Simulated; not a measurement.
**KTaO3, first-principles data**

KTaO3:
```
KTaO3
1.0
    3.98532     0.00000     0.00000
    0.00000     3.98532     0.00000
    0.00000     0.00000     3.98532
K Ta O
1 1 3
Direct
  0.00000   0.00000   0.00000
  0.50000   0.50000   0.50000
  0.00000   0.50000   0.50000
  0.50000   0.50000   0.00000
  0.50000   0.00000   0.50000
```

Space group Pm-3m (No. 221), cubic perovskite; conventional cell a = b = c = 3.985 Å, α = β = γ = 90.00°.

Method: PBEsol in a plane-wave PAW code. Geometry: relaxed at this level of theory. Other levels are named where they apply.

### Cell and energy

```json
{
  "volume_per_atom": "12.66 Å³",
  "density": "7.03 g/cm³",
  "Formation energy from the elements (no fitted shifts)": "-2.70 eV/atom"
}
```

### Electronic structure

```json
{
  "band_gap": "2.14 eV (indirect)",
  "valence_band_maximum": "at R",
  "conduction_band_minimum": "at Γ",
  "smallest_direct_gap_on_the_standard_path": "2.75 eV",
  "Electron effective mass, band 1 of 3 at the edge": "6.1 along [100], 0.58 along [110], 0.44 along [111] (mₑ)",
  "Electron effective mass, band 2 of 3 at the edge": "0.26 along [100], 0.45 along [110], 0.36 along [111] (mₑ)",
  "Electron effective mass, band 3 of 3 at the edge": "0.26 along [100], 0.26 along [110], 0.36 along [111] (mₑ)",
  "Electron effective mass with spin–orbit coupling, band 1 of 2 at the edge": "0.72 along [100], 0.50 along [110], 0.41 along [111] (mₑ)",
  "Electron effective mass with spin–orbit coupling, band 2 of 2 at the edge": "0.26 along [100], 0.30 along [110], 0.35 along [111] (mₑ)",
  "HSE06 gap on the PBEsol cell": "3.58 eV",
  "Gap with spin–orbit coupling": "2.00 eV"
}
```

### Mechanics

```json
{
 "Bulk modulus (Birch–Murnaghan fit)": "2030 kbar",
 "Pressure derivative B′": "4.4",
 "Elastic constants (relaxed ions, GPa)": "C11 = 453, C12 = 77.7, C44 = 99.6",
 "mechanical_stability": "stable (all eigenvalues of C positive)",
 "hill_bulk_and_shear_moduli": "203 and 129 GPa",
 "Young's modulus": "319 GPa",
 "Poisson's ratio": "0.24",
 "debye_temperature_from_the_elastic_constants": "606 K"
}
```

### Dielectric response

```json
{
 "Electronic dielectric constant ε∞ (DFPT)": "5.46",
 "Born charges (a third of the trace)": "K +1.15, Ta +8.73, O -3.29 e"
}
```

Measured values beside these (the calculation is for a static lattice, so differences also hold thermal and zero-point effects unless the basis says static lattice):

| quantity | measured | PBEsol | basis and source |
|---|---|---|---|
| gap (eV) | 3.64 | 2.14 (2.00 with spin–orbit coupling); HSE06 3.58 | indirect; temperature not stated; as given in Burak Himmetoglu, Anderson Janotti, Journal of Physics Condensed Matter (2016), arXiv:1601.06205 |
| B₀ (GPa) | 220 | 203 | temperature not stated; as given in S. Tinte, M. G. Stachiotti, C. O. Rodriguez et al., Physical review. B, Condensed matter (1998), arXiv:cond-mat/9809379 |
| ε∞ | 4.59 | 5.46 | room temperature; 300 K; as given in Yoshimasa Fujii, Tunetaro Sakudo, Journal of the Physical Society of Japan (1976), doi:10.1143/jpsj.41.888 |
| C11 (GPa) | 431 | 453 | temperature not stated; as given in arXiv:2111.11352 |
| C12 (GPa) | 103 | 77.7 | temperature not stated; as given in arXiv:2111.11352 |
| C44 (GPa) | 109 | 99.6 | temperature not stated; as given in arXiv:2111.11352 |

The PBEsol relaxation kept the symmetry of its start. The run is not spin-polarised. The references are the lowest solids computed at this level, not always the standard phases (solids in place of the gases). Spin–orbit coupling is left out wherever it is not named.

Potentials: the later of the program's two PAW sets.
